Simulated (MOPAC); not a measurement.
# CHFO (formyl fluoride): PM6-DH+

We compute a geometry optimisation of CHFO (formyl fluoride). 

The calculation is run with MOPAC 23.2.5.

12 further runs of the same task are left out: 12 set aside as unsound or not needed.

**Measured values to compare with.**

Active Thermochemical Tables quotes, for the gas at 298.15 K: heat of formation -91.4 kcal/mol.

How close the calculation comes is told below.

## Step 1: The system as given

The species is CHFO (4 atoms), meant as a singlet with charge 0. SMILES: `O=CF`. All atoms were displaced at random from a relaxed shape. The run starts from this shape.

Bond lengths: O1–C2 1.154 Å, C2–F3 1.341 Å, C2–H4 1.102 Å. Angles: O1–C2–F3 123.4°, O1–C2–H4 128.6°, F3–C2–H4 108.0°.

## Step 2: A geometry optimisation at PM6-DH+

job.mop reads:

```
PM6-DH+ PRECISE CYCLES=300 MULLIK EF GNORM=0.01 DISP AUX(PRECISION=6) T=10M THREADS=1
optimise of CHFO

O     -0.885420     0.211178     0.812174
C     -0.050383     0.068611     0.028059
F      0.585438    -1.094951    -0.170606
H      0.367370     0.808595    -0.674271
```

Command:

```bash
mopac job.mop
```

job.out:

```text
MOPAC v23.2.5
PM6-DH+ CALCULATION RESULTS
[...]
 *  GNORM      - EXIT WHEN GRADIENT NORM DROPS BELOW 0.010
[...]
           Empirical Formula: C H O F  =     4 atoms
      MOLECULAR POINT GROUP   :   Cs
[...]
 CYCLE:     1 TIME:   0.008 TIME LEFT: 10.00M  GRAD.:   121.770 HEAT: -81.67634
[...]
 CYCLE:    11 TIME:   0.000 TIME LEFT: 10.00M  GRAD.:     0.008 HEAT: -84.40404
[...]
     SCF FIELD WAS ACHIEVED
[...]
                              SUM =        -84.40404 KCAL/MOL = FINAL HEAT OF FORMATION
          TOTAL ENERGY            =       -898.46496 EV
          ELECTRONIC ENERGY       =      -1724.13689 EV
          CORE-CORE REPULSION     =        825.67193 EV
          COSMO AREA              =         68.88 SQUARE ANGSTROMS
          COSMO VOLUME            =         50.31 CUBIC ANGSTROMS
          GRADIENT NORM           =          0.00834          =       0.00417 PER ATOM
          IONIZATION POTENTIAL    =         11.869904 EV
          HOMO LUMO ENERGIES (EV) =        -11.870 -0.311
          NO. OF FILLED LEVELS    =          9
          MOLECULAR WEIGHT        =         48.0167         POINT GROUP:  Cs
[...]
                             CARTESIAN COORDINATES
   1    O       -0.881426354     0.173792832     0.822682131
   2    C       -0.029775958     0.105885626    -0.007642723
   3    F        0.561577316    -1.097002012    -0.145672169
   4    H        0.383914822     0.837775349    -0.701145199
           Empirical Formula: C H O F  =     4 atoms
      MOLECULAR POINT GROUP   :   Cs
[...]
              NET ATOMIC CHARGES AND DIPOLE CONTRIBUTIONS
  ATOM NO.   TYPE          CHARGE      No. of ELECS.   s-Pop       p-Pop
    1          O          -0.384009        6.3840     1.84703     4.53698
    2          C           0.490422        3.5096     1.15841     2.35117
    3          F          -0.252039        7.2520     1.97186     5.28017
    4          H           0.145626        0.8544     0.85437
 DIPOLE           X         Y         Z       TOTAL
 POINT-CHG.     1.144     1.843    -1.850     2.851
 HYBRID        -0.064    -0.195     0.139     0.248
 SUM            1.080     1.647    -1.711     2.609
[...]
 * JOB ENDED NORMALLY *
[...]
```

Run time: 0.04 s. Hardware: 1 thread of Arm Neoverse N1, shared host.

Steps, from the record of the run:

| step | energy from the first frame kept (eV) | largest force (eV/Å) |
| --- | --- | --- |
| 0 | 0.0000 | 3.9102 |
| 1 | -0.0460 | 2.5337 |
| 2 | -0.1028 | 0.8594 |
| 3 | -0.1141 | 0.5963 |
| 4 | -0.1181 | 0.0713 |
| 5 | -0.1182 | 0.0294 |
| 6 | -0.1183 | 0.0262 |
| 7 | -0.1183 | 0.0020 |
| 8 | -0.1183 | 0.0008 |
| 9 | -0.1183 | 0.0006 |
| 10 | -0.1183 | 0.0003 |

After the run. Bond lengths: O1–C2 1.191 Å, C2–F3 1.347 Å, C2–H4 1.090 Å. Angles: O1–C2–F3 115.8°, O1–C2–H4 132.6°, F3–C2–H4 111.6°.

## Step 3: What came out

Level: PM6-DH+.

| quantity | value |
| --- | --- |
| total energy at the end | -33.01798 Eh |
| dipole moment | 2.61 D |
| HOMO energy | -11.87 eV |
| LUMO energy | -0.31 eV |
| HOMO–LUMO gap | 11.56 eV |
| dispersion energy | -0.02 kJ/mol |
| heat of formation | -84.4 kcal/mol |

What this shows: At the final geometry: Bond lengths: O1–C2 1.191 Å, C2–F3 1.347 Å, C2–H4 1.090 Å. Angles: O1–C2–F3 115.8°, O1–C2–H4 132.6°, F3–C2–H4 111.6°. The optimisation took 10 steps and changed the energy by -0.118 eV. The measured heat of formation at 298 K is -91.4 kcal/mol (Active Thermochemical Tables); the method is off by +7.0 kcal/mol.
